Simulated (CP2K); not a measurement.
# AM1 run of C3H5N (propanenitrile)

Aim: the energy change on altering one bond length of C3H5N (propanenitrile) at AM1, from 2 runs. 

The results are computed with CP2K 2026.2.

9 further runs of the same task are left out: 5 that didn't finish, 4 set aside as unsound or not needed.

**What was measured.**

NIST CCCBDB quotes, for the gas: dipole moment 4.02 D.

The runs below are set against these values where they give the same quantity.

### Step 1. The molecule

C3H5N has 9 atoms, charge 0, and is taken as a singlet. As SMILES, `CCC#N`. The coordinates come from a PBE0-D4/def2-TZVP relaxation.

Bond lengths: C1–C2 1.526 Å, C2–C3 1.455 Å, C3–N4 1.150 Å, C1–H5 1.091 Å, C1–H6 1.091 Å, C1–H7 1.091 Å, C2–H8 1.094 Å, C2–H9 1.094 Å. Some angles: C1–C2–C3 112.4°, C2–C3–N4 179.0°, C1–C2–H8 110.8°, C1–C2–H9 110.8°, C3–C2–H8 108.0°, C3–C2–H9 108.0°, C2–C1–H5 110.9°, C2–C1–H6 109.9°, C2–C1–H7 110.9°, H8–C2–H9 106.7°.

### Step 2. The energy at AM1

molecule.xyz

```xyz
9

C     -0.406530     0.827960    -0.438170
C     -0.117130    -0.318420     0.526230
C      0.980750    -1.159530     0.075140
N      1.850440    -1.812720    -0.296990
H     -0.677880     0.448780    -1.424000
H     -1.233850     1.430130    -0.060230
H      0.466080     1.472300    -0.550620
H     -0.999220    -0.953050     0.650040
H      0.137320     0.064530     1.518590
```

gas.inp

```
&GLOBAL
  PROJECT_NAME gas
  RUN_TYPE ENERGY
  PRINT_LEVEL MEDIUM
&END GLOBAL

&FORCE_EVAL
  METHOD QS
  &DFT
    CHARGE 0
    MULTIPLICITY 1
    &QS
      METHOD AM1
      EPS_DEFAULT 1.0E-10
      &SE
        &COULOMB
          CUTOFF [angstrom] 50
          RC_RANGE [angstrom] 0
        &END COULOMB
        &EXCHANGE
          CUTOFF [angstrom] 50
          RC_RANGE [angstrom] 0
        &END EXCHANGE
      &END SE
    &END QS
    &POISSON
      PERIODIC NONE
      POISSON_SOLVER ANALYTIC
    &END POISSON
    # SCF settings
    &SCF
      SCF_GUESS ATOMIC
      EPS_SCF 1.0E-07
      MAX_SCF 40
      &OT ON
        MINIMIZER DIIS
        PRECONDITIONER FULL_ALL
      &END OT
      &OUTER_SCF
        EPS_SCF 1.0E-07
        MAX_SCF 8
      &END OUTER_SCF
    &END SCF
    &PRINT
      &MOMENTS
        PERIODIC F
        REFERENCE COM
        MAX_MOMENT 1
      &END MOMENTS
      &MO_CUBES
        NLUMO 1
        NHOMO -1
        WRITE_CUBE F
      &END MO_CUBES
      &HIRSHFELD OFF
      &END HIRSHFELD
    &END PRINT
  &END DFT
  # atoms, cell and kinds
  &SUBSYS
    # vacuum box
    &CELL
      ABC [angstrom] 19.1 19.3 18.9
      PERIODIC NONE
    &END CELL
    &TOPOLOGY
      COORD_FILE_NAME molecule.xyz
      COORD_FILE_FORMAT XYZ
      &CENTER_COORDINATES
      &END CENTER_COORDINATES
    &END TOPOLOGY
  &END SUBSYS
&END FORCE_EVAL
```

Command:

```bash
$ OMP_NUM_THREADS=1 cp2k.psmp -i gas.inp > gas.out 2>&1
```

Standard output, shortened:

```text
CP2K| version string:                                       CP2K version 2026.2
[...]
 GLOBAL| Method name                                                        CP2K
[...]
 GLOBAL| Run type                                                         ENERGY
[...]
                             - Atoms:                                          9
[...]
                             - Spherical basis functions:                     21
[...]
 Number of electrons:                                                         22
[...]
     1 OT DIIS     0.15E+00    0.0     0.43452508       -19.4906902160 -1.95E+01
[...]
     6 OT DIIS     0.15E+00    0.0     0.00000009       -24.2401333702 -6.73E-12
  *** SCF run converged in     6 steps ***
  Core-core repulsion energy [eV]:                           1291.47911039816472
  Core Hamiltonian energy [eV]:                             -1019.43444852846164
  Two-electron integral energy [eV]:                        -1863.30447148094322
  Electronic energy [eV]:                                   -1951.08668426893314
  Total energy [eV]:                                         -659.60757387076853
  Atomic reference energy [eV]:                               660.26565885019113
  Heat of formation [kcal/mol]:                                15.17580134780601
[...]
 SE_DIPOLE| Moment [Debye]          2.18581882      -1.74778098      -0.81197385
 SE_DIPOLE| Derivative [a.u.]       0.00000000       0.00000000       0.00000000
 *** WARNING in qs_scf_post_se.F:140 :: Printing of MO cube files not ***
 *** implemented for Semi-Empirical method.                           ***
 ENERGY| Total FORCE_EVAL ( QS ) energy [hartree]            -24.240133370205022
[...]
```

Run time: 0.48 s. Hardware: 1 thread of Arm Neoverse V2, shared host.

### Step 3. The distorted shape

molecule.xyz

```xyz
9

C     -0.449931     0.999881    -0.582800
C     -0.117130    -0.318420     0.526230
C      0.980750    -1.159530     0.075140
N      1.850440    -1.812720    -0.296990
H     -0.721281     0.620701    -1.568630
H     -1.277251     1.602051    -0.204860
H      0.422679     1.644221    -0.695250
H     -0.999220    -0.953050     0.650040
H      0.137320     0.064530     1.518590
```

Changes to gas.inp since step 2:

```diff
@@ -5,3 +5,2 @@
 &END GLOBAL
-
 &FORCE_EVAL
@@ -29,3 +28,2 @@
     &END POISSON
-    # SCF settings
     &SCF
@@ -58,7 +56,5 @@
   &END DFT
-  # atoms, cell and kinds
   &SUBSYS
-    # vacuum box
     &CELL
-      ABC [angstrom] 19.1 19.3 18.9
+      ABC [angstrom] 19.1 19.5 19.1
       PERIODIC NONE
```

Command:

```bash
$ OMP_NUM_THREADS=1 cp2k.psmp gas.inp > gas.out
```

Standard output, shortened:

```text
CP2K| version string:                                       CP2K version 2026.2
[...]
 GLOBAL| Method name                                                        CP2K
[...]
 GLOBAL| Run type                                                         ENERGY
[...]
                             - Atoms:                                          9
[...]
                             - Spherical basis functions:                     21
[...]
 Number of electrons:                                                         22
[...]
     1 OT DIIS     0.15E+00    0.0     0.41867722       -19.5132279354 -1.95E+01
[...]
     6 OT DIIS     0.15E+00    0.0     0.00000008       -24.2107918376 -7.15E-12
  *** SCF run converged in     6 steps ***
  Core-core repulsion energy [eV]:                           1254.82348286558226
  Core Hamiltonian energy [eV]:                             -1016.91069310391936
  Two-electron integral energy [eV]:                        -1793.44387985058847
  Electronic energy [eV]:                                   -1913.63263302921382
  Total energy [eV]:                                         -658.80915016363133
  Atomic reference energy [eV]:                               660.26565885019113
  Heat of formation [kcal/mol]:                                33.58789089515134
[...]
 SE_DIPOLE| Moment [Debye]          2.21933985      -1.86757038      -0.71547367
 SE_DIPOLE| Derivative [a.u.]       0.00000000       0.00000000       0.00000000
 *** WARNING in qs_scf_post_se.F:140 :: Printing of MO cube files not ***
 *** implemented for Semi-Empirical method.                           ***
 ENERGY| Total FORCE_EVAL ( QS ) energy [hartree]            -24.210791837582278
[...]
```

Run time: 0.5 s. Hardware: 1 thread of Arm Neoverse V2, shared host.

### Step 4. Outcome

Level: AM1.

| quantity | value |
| --- | --- |
| first shape: total energy | -24.24013 Eh |
| first shape: dipole moment | 2.91 D |
| first shape: heat of formation | 15.2 kcal/mol |
| distorted shape: total energy | -24.21079 Eh |
| distorted shape: dipole moment | 2.99 D |
| distorted shape: heat of formation | 33.6 kcal/mol |
| energy change with the C1–C2 bond stretched from 1.526 to 1.755 Å | 0.798 eV |

**Reading.** With the C1–C2 bond stretched from 1.526 to 1.755 Å the energy rises by 0.80 eV (18.4 kcal/mol). The first shape isn't relaxed at this level, so the change isn't measured from a minimum. Experiment gives 4.02 D for the dipole moment (NIST CCCBDB), so the computed value is 1.11 D (28 %) too low.
